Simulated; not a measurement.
# BH3 (singlet): correlated methods under varied settings at scale of all distances = 1.283

What do other methods and options give for BH3 (singlet) at this geometry, and how long do they take?

The runs use an electronic-structure code, Gaussian basis; the settings change from run to run.

14 further runs of the same task are left out: 4 for a known fault of the program, 8 that didn't finish, 2 set aside as unsound or not needed.

### Step 1. The system

The geometry derives from a PBE0/def2-TZVP stationary point (not a proven minimum). All distances are scaled together.

4 atoms, charge 0, spin multiplicity 1.

Atoms are counted from 1 here; the program's logs count them from 0.

No contacts short enough for the rule that draws bonds.

### Step 2. HF/6-31++G**

Contents of in.yaml:

```yaml
crystal:
  periodic: [false, false, false]
  atoms:
    - {symbol: B, position_ang: [0.000000, 0.000000, 0.000000]}
    - {symbol: H, position_ang: [1.531102, 0.018675, -0.000331]}
    - {symbol: H, position_ang: [-0.781725, 1.316631, -0.003640]}
    - {symbol: H, position_ang: [-0.749378, -1.335306, 0.003971]}
basis:
  gaussian: {orbitals: "6-31++G**"}
magnetization: {spin_polarized: false}
hamiltonian: {xc: hf}
output: {forces: true, orbitals: {seedname: orbitals}}
```

The run is started by

```sh
> dft run in.yaml --threads 1 --pin off --events-out ev --progress --plain --max-ram 2393MiB
```

What it wrote:

```text
Functional definition: HF
  name "HF"
  cite "Fock, Z. Phys. 61, 126 (1930) doi:10.1007/BF01340294"
  parent pbe
  exchange = exact_x
  correlation = 0
340 factors; integrals over basis functions are off by at most 1.2e-3 eV
mean field evaluation 1: about -714.7904 eV, gradient 9.0e0 eV
mean field evaluation 2: about -714.7901 eV, gradient 8.9e0 eV
mean field evaluation 4: about -715.3451 eV, gradient 5.7e-1 eV
mean field evaluation 8: about -715.3475 eV, gradient 6.8e-5 eV
mean field -715.34753795 eV, -26.2885371397 hartree, gradient 6.8e-5 eV, S^2 0.000000; 0 other end points of the search recorded, 0 dependent functions left out
the calculation of the forces begins
reference -715.34753795 eV, -26.2885371397 hartree; 4, 4 occupied and 33, 33 virtual orbitals, 340 factors
Total energy: -715.34753795 eV, -26.2885371397 hartree
Atom 0 at     0.000000     0.000000     0.000000 Å, force    -0.000003    -0.000000     0.000000 eV/Å
Atom 1 at     1.531102     0.018675    -0.000331 Å, force    -4.315109    -0.052631     0.000933 eV/Å
Atom 2 at    -0.781725     1.316631    -0.003640 Å, force     2.203138    -3.710666     0.010259 eV/Å
Atom 3 at    -0.749378    -1.335306     0.003971 Å, force     2.111974     3.763297    -0.011191 eV/Å
Dipole moment:     0.000000     0.000000    -0.000000 e Å
```

Wall time 0.12 s (1 thread of Arm Neoverse V2, shared host).

### Step 3. CASCI(6,5)/cc-pVDZ

Edit in.yaml of step 2 so:

```diff
@@ -8,5 +8,4 @@
 basis:
-  gaussian: {orbitals: "6-31++G**"}
-magnetization: {spin_polarized: false}
-hamiltonian: {xc: hf}
-output: {forces: true, orbitals: {seedname: orbitals}}
+  gaussian: {orbitals: cc-pVDZ, fitting: {mean_field: def2-universal-jkfit}}
+correlation: {active_space: {window: {electrons: 6, orbitals: 5}, fixed_orbitals: true, states: [{multiplicity: 1, weights: [1, 1, 0.5]}]}}
+output: {forces: true}
```

Same command.

What it wrote, shortened:

```text
Functional definition: HF
  name "HF"
  cite "Fock, Z. Phys. 61, 126 (1930) doi:10.1007/BF01340294"
  parent pbe
[...]
129 factors; integrals over basis functions are off by at most 4.7e-1 eV
[...]
mean field -715.43783819 eV, -26.2918556124 hartree, gradient 2.3e-6 eV, S^2 0.000000; 0 other end points of the search recorded, 0 dependent functions left out
reference -715.43783819 eV, -26.2918556124 hartree; 4, 4 occupied and 25, 25 virtual orbitals, 129 factors
state -715.63970217 eV, -26.2992739768 hartree
state -710.10011939 eV, -26.0956980643 hartree
state -710.10011596 eV, -26.0956979382 hartree
[...]
Total energy: -712.31595181 eV, -26.1771284041 hartree
Atom 0 at     0.000000     0.000000     0.000000 Å, force    -0.000000    -0.000000     0.000000 eV/Å
Atom 1 at     1.531102     0.018675    -0.000331 Å, force    -3.193233    -0.038948     0.000690 eV/Å
Atom 2 at    -0.781725     1.316631    -0.003640 Å, force     1.630348    -2.745934     0.007591 eV/Å
Atom 3 at    -0.749378    -1.335306     0.003971 Å, force     1.562885     2.784882    -0.008282 eV/Å
Dipole moment:     0.000000     0.000000    -0.000000 e Å
```

Run time: 0.06 s. Hardware: 1 thread of Arm Neoverse V2, shared host.

From the report: 28 determinants; active occupations (of the averaged states) 1.99, 1.79, 1.60, 0.60, 0.02.

### Step 4. HF/def2-SVP

Contents of in.yaml:

```yaml
crystal:
  periodic: [false, false, false]
  atoms:
    - {symbol: B, position_ang: [0.000000, 0.000000, 0.000000]}
    - {symbol: H, position_ang: [1.531102, 0.018675, -0.000331]}
    - {symbol: H, position_ang: [-0.781725, 1.316631, -0.003640]}
    - {symbol: H, position_ang: [-0.749378, -1.335306, 0.003971]}
basis:
  gaussian: {orbitals: def2-SVP}
magnetization: {spin_polarized: false}
hamiltonian: {xc: hf}
output: {forces: true, orbitals: {seedname: orbitals}}
```

The command is unchanged.

What it wrote, shortened:

```text
Functional definition: HF
  name "HF"
  cite "Fock, Z. Phys. 61, 126 (1930) doi:10.1007/BF01340294"
  parent pbe
[...]
303 factors; integrals over basis functions are off by at most 1.7e-3 eV
[...]
mean field -714.85724201 eV, -26.2705190964 hartree, gradient 5.5e-5 eV, S^2 0.000000; 0 other end points of the search recorded, 0 dependent functions left out
[...]
reference -714.85724201 eV, -26.2705190964 hartree; 4, 4 occupied and 25, 25 virtual orbitals, 303 factors
Total energy: -714.85724201 eV, -26.2705190964 hartree
Atom 0 at     0.000000     0.000000     0.000000 Å, force    -0.000003    -0.000000     0.000000 eV/Å
Atom 1 at     1.531102     0.018675    -0.000331 Å, force    -4.269939    -0.052080     0.000923 eV/Å
Atom 2 at    -0.781725     1.316631    -0.003640 Å, force     2.180076    -3.671823     0.010151 eV/Å
Atom 3 at    -0.749378    -1.335306     0.003971 Å, force     2.089866     3.723903    -0.011074 eV/Å
Dipole moment:     0.000000     0.000000    -0.000000 e Å
```

Run time: 0.09 s. Hardware: 1 thread of Arm Neoverse V2, shared host.

### Step 5. CISD/cc-pVDZ

Edit in.yaml of step 4 so:

```diff
@@ -8,5 +8,4 @@
 basis:
-  gaussian: {orbitals: def2-SVP}
-magnetization: {spin_polarized: false}
-hamiltonian: {xc: hf}
-output: {forces: true, orbitals: {seedname: orbitals}}
+  gaussian: {orbitals: cc-pVDZ}
+correlation: {active_space: {ras: {orbitals: [3, 0, 25], electrons: 6, max_holes: 2, max_particles: 2}, fixed_orbitals: true}}
+scf: {lower_state_search: off}
```

Launched as before.

What it wrote:

```text
Functional definition: HF
  name "HF"
  cite "Fock, Z. Phys. 61, 126 (1930) doi:10.1007/BF01340294"
  parent pbe
  exchange = exact_x
  correlation = 0
these checks for a lower state are left out or cut short: stability, starts, cluster_reference, orbital_swaps, neighbouring_geometries, increment
265 factors; integrals over basis functions are off by at most 1.4e-3 eV
mean field evaluation 1: about -714.8548 eV, gradient 9.5e0 eV
mean field evaluation 2: about -714.8542 eV, gradient 9.5e0 eV
mean field evaluation 4: about -715.4306 eV, gradient 7.5e-1 eV
mean field evaluation 8: about -715.4348 eV, gradient 1.0e-6 eV
mean field -715.43479582 eV, -26.2917438072 hartree, gradient 5.7e-6 eV, S^2 0.000000; 0 other end points of the search recorded, 0 dependent functions left out
reference -715.43479582 eV, -26.2917438072 hartree; 4, 4 occupied and 25, 25 virtual orbitals, 265 factors
state -718.76395807 eV, -26.4140882634 hartree
Total energy: -718.76395807 eV, -26.4140882634 hartree
Checks for a lower state left out: stability, starts, cluster_reference, orbital_swaps, neighbouring_geometries, increment
```

Run time: 0.42 s. Hardware: 1 thread of Arm Neoverse V2, shared host.

From the report: 2,272 determinants.

### Step 6. CCSD on RHF/def2-mTZVP

Contents of in.yaml:

```yaml
crystal:
  periodic: [false, false, false]
  atoms:
    - {symbol: B, position_ang: [0.000000, 0.000000, 0.000000]}
    - {symbol: H, position_ang: [1.531102, 0.018675, -0.000331]}
    - {symbol: H, position_ang: [-0.781725, 1.316631, -0.003640]}
    - {symbol: H, position_ang: [-0.749378, -1.335306, 0.003971]}
basis:
  gaussian: {orbitals: def2-mTZVP}
magnetization: {spin_polarized: false}
correlation: {method: ccsd, electrons: outside_noble_gas, diis_vectors: 12}
scf: {lower_state_search: full}
output: {forces: true}
```

Same command.

What it wrote, shortened:

```text
Functional definition: HF
  name "HF"
  cite "Fock, Z. Phys. 61, 126 (1930) doi:10.1007/BF01340294"
  parent pbe
[...]
284 factors; integrals over basis functions are off by at most 8.3e-4 eV
[...]
mean field -715.34096498 eV, -26.2882955874 hartree, gradient 3.7e-7 eV, S^2 0.000000; 0 other end points of the search recorded, 0 dependent functions left out
1 core orbitals not correlated: weight in the atoms' cores, before any rotation towards them, 1.000 or more for the frozen orbitals, at most 0.000 for the correlated occupied ones
reference -715.34096498 eV, -26.2882955874 hartree; 3, 3 occupied and 24, 24 virtual orbitals, 284 factors
second order -2.19552678 eV of doubles, -0.00000000 eV of singles
cycle   1  -2.63547117 eV  change   -4.4e-1 eV  update   6.4e-2
[...]
cycle   8  -2.90857862 eV  change   -6.0e-6 eV  update   3.1e-6
[...]
Total energy: -718.24954360 eV, -26.3951838802 hartree
Atom 0 at     0.000000     0.000000     0.000000 Å, force    -0.000002    -0.000000     0.000000 eV/Å
Atom 1 at     1.531102     0.018675    -0.000331 Å, force    -3.720964    -0.045385     0.000804 eV/Å
Atom 2 at    -0.781725     1.316631    -0.003640 Å, force     1.899789    -3.199745     0.008846 eV/Å
Atom 3 at    -0.749378    -1.335306     0.003971 Å, force     1.821177     3.245130    -0.009651 eV/Å
Dipole moment:     0.000000     0.000000    -0.000000 e Å
```

It took 0.21 s on 1 thread of Arm Neoverse V2, shared host.

From the report: correlation -2.9086 eV; T1 0.013; largest double amplitude 0.05.

### Step 7. HF/cc-pVDZ

Contents of in.yaml:

```yaml
crystal:
  periodic: [false, false, false]
  atoms:
    - {symbol: B, position_ang: [0.000000, 0.000000, 0.000000]}
    - {symbol: H, position_ang: [1.531102, 0.018675, -0.000331]}
    - {symbol: H, position_ang: [-0.781725, 1.316631, -0.003640]}
    - {symbol: H, position_ang: [-0.749378, -1.335306, 0.003971]}
basis:
  gaussian: {orbitals: cc-pVDZ}
magnetization: {spin_polarized: true, initial_magnetization: 0}
hamiltonian: {xc: hf}
accuracy: high
output: {forces: true, orbitals: {seedname: orbitals}}
```

Same command.

What it wrote, shortened:

```text
Functional definition: HF
  name "HF"
  cite "Fock, Z. Phys. 61, 126 (1930) doi:10.1007/BF01340294"
  parent pbe
[...]
597 factors; integrals over basis functions are off by at most 2.4e-9 eV
[...]
mean field -715.43479285 eV, -26.2917436982 hartree, gradient 1.2e-8 eV, S^2 0.000000; 0 other end points of the search recorded, 0 dependent functions left out
[...]
reference -715.43479285 eV, -26.2917436982 hartree; 4, 4 occupied and 25, 25 virtual orbitals, 597 factors
Total energy: -715.43479285 eV, -26.2917436982 hartree
Atom 0 at     0.000000     0.000000     0.000000 Å, force    -0.000003    -0.000000     0.000000 eV/Å
Atom 1 at     1.531102     0.018675    -0.000331 Å, force    -4.226248    -0.051547     0.000914 eV/Å
Atom 2 at    -0.781725     1.316631    -0.003640 Å, force     2.157769    -3.634252     0.010047 eV/Å
Atom 3 at    -0.749378    -1.335306     0.003971 Å, force     2.068482     3.685799    -0.010961 eV/Å
Dipole moment:     0.000000     0.000000    -0.000000 e Å
```

Wall time 0.18 s (1 thread of Arm Neoverse V2, shared host).

From the report: ⟨S²⟩ of the determinant 0.000 (pure singlet: 0.00).

### Step 8. CISD/def2-SVPD

Contents of in.yaml:

```yaml
crystal:
  periodic: [false, false, false]
  atoms:
    - {symbol: B, position_ang: [0.000000, 0.000000, 0.000000]}
    - {symbol: H, position_ang: [1.531102, 0.018675, -0.000331]}
    - {symbol: H, position_ang: [-0.781725, 1.316631, -0.003640]}
    - {symbol: H, position_ang: [-0.749378, -1.335306, 0.003971]}
basis:
  gaussian: {orbitals: def2-SVPD}
correlation: {active_space: {ras: {orbitals: [4, 0, 40], electrons: 8, max_holes: 2, max_particles: 2}, fixed_orbitals: true}}
output: {forces: true}
```

Launched as before.

What it wrote, shortened:

```text
Functional definition: HF
  name "HF"
  cite "Fock, Z. Phys. 61, 126 (1930) doi:10.1007/BF01340294"
  parent pbe
[...]
442 factors; integrals over basis functions are off by at most 1.4e-3 eV
[...]
mean field -714.88139249 eV, -26.2714066101 hartree, gradient 2.5e-7 eV, S^2 0.000000; 0 other end points of the search recorded, 0 dependent functions left out
reference -714.88139249 eV, -26.2714066101 hartree; 4, 4 occupied and 40, 40 virtual orbitals, 442 factors
state -718.27888562 eV, -26.3962621796 hartree
[...]
Total energy: -718.27888562 eV, -26.3962621796 hartree
Atom 0 at     0.000000     0.000000     0.000000 Å, force    -0.000003    -0.000000     0.000000 eV/Å
Atom 1 at     1.531102     0.018675    -0.000331 Å, force    -3.924525    -0.047867     0.000848 eV/Å
Atom 2 at    -0.781725     1.316631    -0.003640 Å, force     2.003720    -3.374793     0.009330 eV/Å
Atom 3 at    -0.749378    -1.335306     0.003971 Å, force     1.920807     3.422660    -0.010178 eV/Å
Dipole moment:     0.000000     0.000000    -0.000000 e Å
```

Wall time 1.1 s (1 thread of Arm Neoverse V2, shared host).

From the report: 10,317 determinants.

### Step 9. CISD/x2c-TZVPPall

Edit in.yaml of step 8 so:

```diff
@@ -8,4 +8,4 @@
 basis:
-  gaussian: {orbitals: def2-SVPD}
-correlation: {active_space: {ras: {orbitals: [4, 0, 40], electrons: 8, max_holes: 2, max_particles: 2}, fixed_orbitals: true}}
-output: {forces: true}
+  gaussian: {orbitals: x2c-TZVPPall}
+correlation: {active_space: {ras: {orbitals: [4, 0, 69], electrons: 8, max_holes: 2, max_particles: 2}, fixed_orbitals: true}}
+scf: {lower_state_search: full}
```

The command is unchanged.

What it wrote:

```text
Functional definition: HF
  name "HF"
  cite "Fock, Z. Phys. 61, 126 (1930) doi:10.1007/BF01340294"
  parent pbe
  exchange = exact_x
  correlation = 0
415 factors; integrals over basis functions are off by at most 1.1e-3 eV
mean field evaluation 1: about -715.1403 eV, gradient 9.5e0 eV
mean field evaluation 2: about -715.1385 eV, gradient 9.5e0 eV
mean field evaluation 4: about -715.7541 eV, gradient 7.3e-1 eV
mean field evaluation 8: about -715.7574 eV, gradient 1.7e-4 eV
mean field -715.75736567 eV, -26.3035980308 hartree, gradient 1.3e-6 eV, S^2 0.000000; 0 other end points of the search recorded, 0 dependent functions left out
reference -715.75736567 eV, -26.3035980308 hartree; 4, 4 occupied and 69, 69 virtual orbitals, 415 factors
state -719.91035002 eV, -26.4562173903 hartree
Total energy: -719.91035002 eV, -26.4562173903 hartree
Relativity: scalar
```

Run time: 1.6 s. Hardware: 1 thread of Arm Neoverse V2, shared host.

From the report: 29,857 determinants.

### Step 10. MRCISD+Q(relaxed)(4,2)/cc-pVDZ

Edit in.yaml of step 9 so:

```diff
@@ -8,4 +8,3 @@
 basis:
-  gaussian: {orbitals: x2c-TZVPPall}
-correlation: {active_space: {ras: {orbitals: [4, 0, 69], electrons: 8, max_holes: 2, max_particles: 2}, fixed_orbitals: true}}
-scf: {lower_state_search: full}
+  gaussian: {orbitals: cc-pVDZ}
+correlation: {method: fic_mrcisd_q_relaxed, electrons: valence, active_space: {window: {electrons: 4, orbitals: 2}}}
```

Same command.

What it wrote, shortened:

```text
Functional definition: HF
  name "HF"
  cite "Fock, Z. Phys. 61, 126 (1930) doi:10.1007/BF01340294"
  parent pbe
[...]
265 factors; integrals over basis functions are off by at most 1.4e-3 eV
[...]
mean field -715.43479582 eV, -26.2917438072 hartree, gradient 5.7e-6 eV, S^2 0.000000; 0 other end points of the search recorded, 0 dependent functions left out
reference -715.43479582 eV, -26.2917438072 hartree; 4, 4 occupied and 25, 25 virtual orbitals, 265 factors
state -715.43479582 eV, -26.2917438072 hartree
contracted CI cycle   1: correlation 0.00000000 eV, 0.0000000000 hartree, residual 1.31e1 eV
contracted CI cycle   2: correlation -3.18395058 eV, -0.1170080257 hartree, residual 2.43e0 eV
contracted CI cycle   3: correlation -3.31888796 eV, -0.1219668829 hartree, residual 6.55e-1 eV
contracted CI cycle   4: correlation -3.32847174 eV, -0.1223190804 hartree, residual 1.72e-1 eV
contracted CI cycle   5: correlation -3.32910494 eV, -0.1223423502 hartree, residual 4.69e-2 eV
contracted CI cycle   6: correlation -3.32915501 eV, -0.1223441902 hartree, residual 1.75e-2 eV
contracted CI cycle   7: correlation -3.32916143 eV, -0.1223444260 hartree, residual 6.35e-3 eV
contracted CI cycle   8: correlation -3.32916218 eV, -0.1223444534 hartree, residual 1.89e-3 eV
contracted CI cycle   9: correlation -3.32916225 eV, -0.1223444560 hartree, residual 4.08e-4 eV
state -715.43479582 eV, -26.2917438072 hartree; corrected -719.03344504 eV, -26.4239917270 hartree
WARN: 2 active orbitals are nearly empty or full. The corrections depend on them more than the energy does, and are more stable in an active space without them
Total energy: -719.03344504 eV, -26.4239917270 hartree
```

It took 0.24 s on 1 thread of Arm Neoverse V2, shared host.

From the report: 1 determinant; active occupations 2.00, 2.00. The report marks this result as in doubt.

### Step 11. The runs in one table

Where basis and cores are those of an earlier FCI/cc-pVDZ run (-719.0086 eV), and the state is the same kind, the miss against it is given. † marks a result that the program doubts.

```tsv
level	correlated	functions	energy (eV)	from FCI (meV)	time
HF/6-31++G**		37	-715.3475		0.12 s
CASCI(6,5)/cc-pVDZ (mean of several states)		29	-712.3160		0.06 s
HF/def2-SVP		29	-714.8572		0.09 s
CISD/cc-pVDZ	outside noble gas	29	-718.7640	244.7	0.42 s
CCSD on RHF/def2-mTZVP	outside noble gas	28	-718.2495		0.21 s
HF/cc-pVDZ		29	-715.4348	3573.8	0.18 s
CISD/def2-SVPD	all	44	-718.2789		1.1 s
CISD/x2c-TZVPPall	all	73	-719.9104		1.6 s
MRCISD+Q(relaxed)(4,2)/cc-pVDZ †	valence	29	-719.0334		0.24 s
```

### Step 12. Outcome

| quantity | value |
| --- | --- |
| runs | 9 |
| quickest | CASCI(6,5)/cc-pVDZ (mean of several states), 0.06 s |
| slowest | CISD/x2c-TZVPPall, 1.6 s |

**Reading.** Total energies in different bases, with other cores or another treatment of relativity can't be set against each other. CISD/x2c-TZVPPall took 26 times as long as CASCI(6,5)/cc-pVDZ (mean of several states); the jobs differ in more than the method. Hartree-Fock, CASSCF and CASCI lack dynamic correlation by design.
